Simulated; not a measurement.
# AlNH₃ (quartet): one geometry, many settings at distance Al1–H4 along a hydrogen transfer = 2.132 Å

Aim: run AlNH₃ (quartet) at one geometry under a spread of methods and options, and see what each costs and gives.

Program: an electronic-structure code, Gaussian basis. Level of theory: the settings change from run to run. These are calculated values, not measurements.

13 further runs of the same task are left out: 9 for a known fault of the program, 4 that didn't finish.

## 1. The geometry

The geometry derives from fragments relaxed apart (PBE0/def2-TZVP) and kept rigid, so it is no stationary point. A hydrogen atom is moved between rigid fragments.

5 atoms, charge 0, spin multiplicity 4.

Atoms are counted from 1 here; the program's logs count them from 0.

Bond lengths: Al1–H2 1.586 Å, Al1–H3 1.586 Å, H4–N5 1.259 Å. Angles: H2–Al1–H3 120.0°.

## 2. BCCD on ROHF/6-31G

The input, in.yaml:

```yaml
crystal:
  periodic: [false, false, false]
  atoms:
    - {symbol: Al, position_ang: [-1.091683, 0.000000, 0.000000]}
    - {symbol: H, position_ang: [-1.884607, 1.373384, 0.000000]}
    - {symbol: H, position_ang: [-1.884607, -1.373384, 0.000000]}
    - {symbol: H, position_ang: [1.040317, 0.000000, 0.000000]}
    - {symbol: N, position_ang: [2.299317, 0.000000, 0.000000]}
basis:
  gaussian: {orbitals: 6-31G}
magnetization: {spin_polarized: false, initial_magnetization: 3}
correlation: {method: bccd, electrons: outside_noble_gas}
scf: {omitted_lower_state_checks: [cluster_reference]}
```

On the command line:

```sh
dft run in.yaml --threads 1 --pin off --events-out ev --progress --plain --max-ram 2393MiB
```

What it wrote (excerpt; [...] marks lines left out):

```text
Functional definition: HF
  name "HF"
  cite "Fock, Z. Phys. 61, 126 (1930) doi:10.1007/BF01340294"
  parent pbe
[...]
366 factors; integrals over basis functions are off by at most 2.8e-4 eV
[...]
mean field -8106.24401886 eV, -297.8989730836 hartree, gradient 2.2e-6 eV, S^2 3.750000; 0 other end points of the search recorded, 0 dependent functions left out
6 core orbitals not correlated: weight in the atoms' cores, before any rotation towards them, 1.000 or more for the frozen orbitals, at most 0.000 for the correlated occupied ones
reference -8106.24401886 eV, -297.8989730836 hartree; 7, 4 occupied and 15, 18 virtual orbitals, 366 factors
second order -2.61574390 eV of doubles, -0.16148316 eV of singles
cycle   1  -3.33999842 eV  change   -5.5e-1 eV  update   6.6e-2
[...]
cycle  11  -3.58450919 eV  change   -1.9e-6 eV  update   5.7e-6
Total energy: -8109.82852805 eV, -298.0307013665 hartree
Checks for a lower state left out: cluster_reference
```

Run time: 0.39 s. Hardware: 1 thread of Arm Neoverse V2, shared host.

From the report: correlation -3.5845 eV; largest double amplitude 0.05.

## 3. MP2 on ROHF/6-31G

in.yaml: that of step 2 with these lines changed.

```diff
@@ -11,3 +11,2 @@
 magnetization: {spin_polarized: false, initial_magnetization: 3}
-correlation: {method: bccd, electrons: outside_noble_gas}
-scf: {omitted_lower_state_checks: [cluster_reference]}
+correlation: {method: mp2, electrons: valence}
```

Launched as before.

What it wrote:

```text
Functional definition: HF
  name "HF"
  cite "Fock, Z. Phys. 61, 126 (1930) doi:10.1007/BF01340294"
  parent pbe
  exchange = exact_x
  correlation = 0
366 factors; integrals over basis functions are off by at most 2.8e-4 eV
mean field evaluation 1: about -8105.4396 eV, gradient 9.1e0 eV
mean field evaluation 2: about -8105.4607 eV, gradient 9.1e0 eV
mean field evaluation 4: about -8106.1975 eV, gradient 1.6e0 eV
mean field evaluation 8: about -8106.2432 eV, gradient 2.0e-1 eV
mean field evaluation 16: about -8106.2440 eV, gradient 2.2e-6 eV
mean field -8106.24401886 eV, -297.8989730836 hartree, gradient 2.2e-6 eV, S^2 3.750000; 0 other end points of the search recorded, 0 dependent functions left out
6 core orbitals not correlated: weight in the atoms' cores, before any rotation towards them, 1.000 or more for the frozen orbitals, at most 0.000 for the correlated occupied ones
reference -8106.24401886 eV, -297.8989730836 hartree; 7, 4 occupied and 15, 18 virtual orbitals, 366 factors
second order -2.61574390 eV of doubles, -0.16148316 eV of singles
Total energy: -8109.02124592 eV, -298.0010342954 hartree
```

Run time: 0.18 s. Hardware: 1 thread of Arm Neoverse V2, shared host.

## 4. HF/cc-pVDZ

in.yaml: that of step 3 with these lines changed.

```diff
@@ -9,4 +9,5 @@
 basis:
-  gaussian: {orbitals: 6-31G}
+  gaussian: {orbitals: cc-pVDZ}
 magnetization: {spin_polarized: false, initial_magnetization: 3}
-correlation: {method: mp2, electrons: valence}
+hamiltonian: {xc: hf}
+output: {orbitals: {seedname: orbitals}}
```

Same command.

What it wrote:

```text
Functional definition: HF
  name "HF"
  cite "Fock, Z. Phys. 61, 126 (1930) doi:10.1007/BF01340294"
  parent pbe
  exchange = exact_x
  correlation = 0
446 factors; integrals over basis functions are off by at most 1.4e-3 eV
mean field evaluation 1: about -8106.7869 eV, gradient 1.0e1 eV
mean field evaluation 2: about -8106.8076 eV, gradient 1.0e1 eV
mean field evaluation 4: about -8107.6577 eV, gradient 1.6e0 eV
mean field evaluation 8: about -8107.7006 eV, gradient 2.1e-1 eV
mean field evaluation 16: about -8107.7013 eV, gradient 2.7e-5 eV
mean field -8107.70134671 eV, -297.9525288941 hartree, gradient 2.7e-5 eV, S^2 3.750000; 0 other end points of the search recorded, 0 dependent functions left out
reference -8107.70134671 eV, -297.9525288941 hartree; 13, 10 occupied and 34, 37 virtual orbitals, 446 factors
Total energy: -8107.70134671 eV, -297.9525288941 hartree
```

Wall time 0.24 s (1 thread of Arm Neoverse V2, shared host).

## 5. BCCD on UHF/cc-pVDZ

in.yaml: that of step 4 with these lines changed.

```diff
@@ -10,4 +10,5 @@
   gaussian: {orbitals: cc-pVDZ}
-magnetization: {spin_polarized: false, initial_magnetization: 3}
-hamiltonian: {xc: hf}
-output: {orbitals: {seedname: orbitals}}
+magnetization: {spin_polarized: true, initial_magnetization: 3}
+correlation: {method: bccd, electrons: valence}
+scf: {lower_state_search: off}
+output: {forces: true}
```

Same command.

What it wrote (excerpt; [...] marks lines left out):

```text
Functional definition: HF
  name "HF"
  cite "Fock, Z. Phys. 61, 126 (1930) doi:10.1007/BF01340294"
  parent pbe
[...]
446 factors; integrals over basis functions are off by at most 1.4e-3 eV
[...]
mean field -8108.13819374 eV, -297.9685827263 hartree, gradient 9.1e-6 eV, S^2 3.817613; 0 other end points of the search recorded, 0 dependent functions left out
6 core orbitals not correlated: weight in the atoms' cores, before any rotation towards them, 1.000 or more for the frozen orbitals, at most 0.000 for the correlated occupied ones
reference -8108.13819374 eV, -297.9685827263 hartree; 7, 4 occupied and 34, 37 virtual orbitals, 446 factors
second order -4.47520795 eV of doubles, -0.00000000 eV of singles
cycle   1  -5.28378070 eV  change   -8.1e-1 eV  update   6.9e-2
[...]
cycle  14  -5.62297735 eV  change    2.0e-6 eV  update   1.0e-6
[...]
Total energy: -8113.76117109 eV, -298.1752233327 hartree
Atom 0 at    -1.091683     0.000000     0.000000 Å, force     0.195685    -0.000000     0.000000 eV/Å
Atom 1 at    -1.884607     1.373384     0.000000 Å, force    -0.068193     0.128763     0.000000 eV/Å
Atom 2 at    -1.884607    -1.373384     0.000000 Å, force    -0.068193    -0.128763    -0.000000 eV/Å
Atom 3 at     1.040317     0.000000     0.000000 Å, force     1.599219    -0.000000    -0.000000 eV/Å
Atom 4 at     2.299317     0.000000     0.000000 Å, force    -1.658519     0.000000    -0.000000 eV/Å
Dipole moment:    -0.218475    -0.000000    -0.000000 e Å
Checks for a lower state left out: starts, cluster_reference, orbital_swaps, neighbouring_geometries, increment
```

Run time: 3 s. Hardware: 1 thread of Arm Neoverse V2, shared host.

From the report: ⟨S²⟩ of the determinant 3.818 (pure quartet: 3.75); correlation -5.6230 eV; largest double amplitude 0.04.

## 6. BCCD on UHF/6-31G*

in.yaml: that of step 5 with these lines changed.

```diff
@@ -9,6 +9,6 @@
 basis:
-  gaussian: {orbitals: cc-pVDZ}
+  gaussian: {orbitals: "6-31G*"}
 magnetization: {spin_polarized: true, initial_magnetization: 3}
-correlation: {method: bccd, electrons: valence}
-scf: {lower_state_search: off}
+correlation: {method: bccd, electrons: outside_noble_gas}
+scf: {omitted_lower_state_checks: [cluster_reference]}
 output: {forces: true}
```

Launched as before.

What it wrote (excerpt; [...] marks lines left out):

```text
Functional definition: HF
  name "HF"
  cite "Fock, Z. Phys. 61, 126 (1930) doi:10.1007/BF01340294"
  parent pbe
[...]
396 factors; integrals over basis functions are off by at most 1.1e-3 eV
[...]
mean field -8107.50542634 eV, -297.9453289535 hartree, gradient 2.3e-6 eV, S^2 3.819391; 0 other end points of the search recorded, 0 dependent functions left out
6 core orbitals not correlated: weight in the atoms' cores, before any rotation towards them, 1.000 or more for the frozen orbitals, at most 0.000 for the correlated occupied ones
reference -8107.50542634 eV, -297.9453289535 hartree; 7, 4 occupied and 27, 30 virtual orbitals, 396 factors
second order -3.87569238 eV of doubles, -0.00000000 eV of singles
cycle   1  -4.58339827 eV  change   -7.1e-1 eV  update   6.8e-2
[...]
cycle  14  -4.91670740 eV  change    2.2e-6 eV  update   9.7e-7
[...]
Total energy: -8112.42213375 eV, -298.1260146180 hartree
Atom 0 at    -1.091683     0.000000     0.000000 Å, force     0.213416    -0.000000     0.000000 eV/Å
Atom 1 at    -1.884607     1.373384     0.000000 Å, force    -0.135590     0.241957     0.000000 eV/Å
Atom 2 at    -1.884607    -1.373384     0.000000 Å, force    -0.135590    -0.241957    -0.000000 eV/Å
Atom 3 at     1.040317     0.000000     0.000000 Å, force     1.722153     0.000000     0.000000 eV/Å
Atom 4 at     2.299317     0.000000     0.000000 Å, force    -1.664390     0.000000    -0.000000 eV/Å
Dipole moment:    -0.294793    -0.000000    -0.000000 e Å
Checks for a lower state left out: cluster_reference
```

Run time: 1.9 s. Hardware: 1 thread of Arm Neoverse V2, shared host.

From the report: ⟨S²⟩ of the determinant 3.819 (pure quartet: 3.75); correlation -4.9167 eV; largest double amplitude 0.04.

## 7. CISD/def2-mTZVP

The input, in.yaml:

```yaml
crystal:
  periodic: [false, false, false]
  atoms:
    - {symbol: Al, position_ang: [-1.091683, 0.000000, 0.000000]}
    - {symbol: H, position_ang: [-1.884607, 1.373384, 0.000000]}
    - {symbol: H, position_ang: [-1.884607, -1.373384, 0.000000]}
    - {symbol: H, position_ang: [1.040317, 0.000000, 0.000000]}
    - {symbol: N, position_ang: [2.299317, 0.000000, 0.000000]}
basis:
  gaussian: {orbitals: def2-mTZVP}
magnetization: {spin_polarized: false, initial_magnetization: 3}
correlation: {active_space: {ras: {orbitals: [4, 3, 37], electrons: 11, max_holes: 2, max_particles: 2}, fixed_orbitals: true}}
scf: {lower_state_search: off}
```

Launched as before.

What it wrote:

```text
Functional definition: HF
  name "HF"
  cite "Fock, Z. Phys. 61, 126 (1930) doi:10.1007/BF01340294"
  parent pbe
  exchange = exact_x
  correlation = 0
these checks for a lower state are left out or cut short: stability, starts, cluster_reference, orbital_swaps, neighbouring_geometries, increment
456 factors; integrals over basis functions are off by at most 1.2e-3 eV
mean field evaluation 1: about -8106.9097 eV, gradient 1.1e1 eV
mean field evaluation 2: about -8106.9551 eV, gradient 1.1e1 eV
mean field evaluation 4: about -8107.9380 eV, gradient 1.7e0 eV
mean field evaluation 8: about -8107.9766 eV, gradient 1.7e-1 eV
mean field evaluation 16: about -8107.9773 eV, gradient 1.8e-6 eV
mean field -8107.97731035 eV, -297.9626703709 hartree, gradient 1.8e-6 eV, S^2 3.750000; 0 other end points of the search recorded, 0 dependent functions left out
reference -8107.97731035 eV, -297.9626703709 hartree; 13, 10 occupied and 37, 40 virtual orbitals, 456 factors
state -8113.15686338 eV, -298.1530154339 hartree
Total energy: -8113.15686338 eV, -298.1530154339 hartree
Checks for a lower state left out: stability, starts, cluster_reference, orbital_swaps, neighbouring_geometries, increment
```

Wall time 13 s (1 thread of Arm Neoverse V2, shared host).

From the report: 77,353 determinants.

## 8. BCCD(T) on ROHF/cc-pVDZ

in.yaml: that of step 7 with these lines changed.

```diff
@@ -9,5 +9,7 @@
 basis:
-  gaussian: {orbitals: def2-mTZVP}
+  gaussian: {orbitals: cc-pVDZ}
 magnetization: {spin_polarized: false, initial_magnetization: 3}
-correlation: {active_space: {ras: {orbitals: [4, 3, 37], electrons: 11, max_holes: 2, max_particles: 2}, fixed_orbitals: true}}
-scf: {lower_state_search: off}
+correlation: {method: bccd_t, electrons: outside_noble_gas}
+accuracy: high
+scf: {lower_state_search: light}
+output: {forces: true}
```

The command is unchanged.

What it wrote (excerpt; [...] marks lines left out):

```text
Functional definition: HF
  name "HF"
  cite "Fock, Z. Phys. 61, 126 (1930) doi:10.1007/BF01340294"
  parent pbe
[...]
971 factors; integrals over basis functions are off by at most 1.4e-8 eV
[...]
mean field -8107.70139027 eV, -297.9525304950 hartree, gradient 3.3e-8 eV, S^2 3.750000; 1 other end points of the search recorded, 0 dependent functions left out
determinant -8107.70139027 eV, -297.9525304950 hartree, with singles and doubles -8113.75832986 eV, -298.1751189193 hartree
determinant -8105.57510690 eV, -297.8743910225 hartree, with singles and doubles -8111.89531382 eV, -298.1066543427 hartree
6 core orbitals not correlated: weight in the atoms' cores, before any rotation towards them, 1.000 or more for the frozen orbitals, at most 0.000 for the correlated occupied ones
reference -8107.70139027 eV, -297.9525304950 hartree; 7, 4 occupied and 34, 37 virtual orbitals, 971 factors
second order -4.75872952 eV of doubles, -0.19214884 eV of singles
cycle   1  -6.06422739 eV  change   -7.3e-3 eV  update   7.2e-3
[...]
cycle  22  -6.05816746 eV  change   7.7e-10 eV  update  7.3e-10
perturbative correction -0.10511465 eV, -0.0038628923 hartree
[...]
Total energy: -8113.86467238 eV, -298.1790269350 hartree
Atom 0 at    -1.091683     0.000000     0.000000 Å, force     0.235252    -0.000000     0.000000 eV/Å
Atom 1 at    -1.884607     1.373384     0.000000 Å, force    -0.081343     0.145645    -0.000000 eV/Å
Atom 2 at    -1.884607    -1.373384     0.000000 Å, force    -0.081343    -0.145645    -0.000000 eV/Å
Atom 3 at     1.040317     0.000000     0.000000 Å, force     1.531657    -0.000000     0.000000 eV/Å
Atom 4 at     2.299317     0.000000     0.000000 Å, force    -1.604223     0.000000    -0.000000 eV/Å
Dipole moment:    -0.209451    -0.000000    -0.000000 e Å
```

It took 13 s on 1 thread of Arm Neoverse V2, shared host; peak memory 0.34 GiB.

From the report: correlation -6.1633 eV; largest double amplitude 0.04.

## 9. All runs side by side

Where basis and cores are those of an earlier UCCSDT(Q)/cc-pVDZ run (-8113.8983 eV), and the state is the same kind, the miss against it is given.

| level | correlated | functions | energy (eV) | from UCCSDT(Q) (meV) | time |
| --- | --- | --- | --- | --- | --- |
| BCCD on ROHF/6-31G | outside noble gas | 28 | -8109.8285 |  | 0.39 s |
| MP2 on ROHF/6-31G | valence | 28 | -8109.0212 |  | 0.18 s |
| HF/cc-pVDZ |  | 47 | -8107.7013 | 6196.9 | 0.24 s |
| BCCD on UHF/cc-pVDZ | valence | 47 | -8113.7612 | 137.1 | 3 s |
| BCCD on UHF/6-31G* | outside noble gas | 40 | -8112.4221 |  | 1.9 s |
| CISD/def2-mTZVP | outside noble gas | 50 | -8113.1569 |  | 13 s |
| BCCD(T) on ROHF/cc-pVDZ | outside noble gas | 47 | -8113.8647 | 33.6 | 13 s |

## 10. Summary of results

| quantity | value |
| --- | --- |
| runs | 7 |
| quickest | MP2 on ROHF/6-31G, 0.18 s |
| slowest | BCCD(T) on ROHF/cc-pVDZ, 13 s |

In words: Total energies in different bases, with other cores or another treatment of relativity can't be set against each other. BCCD(T) on ROHF/cc-pVDZ took 72 times as long as MP2 on ROHF/6-31G; the jobs differ in more than the method. Among the correlated runs with a miss given, it spans +34 to +137 meV. Hartree-Fock, CASSCF and CASCI lack dynamic correlation by design.
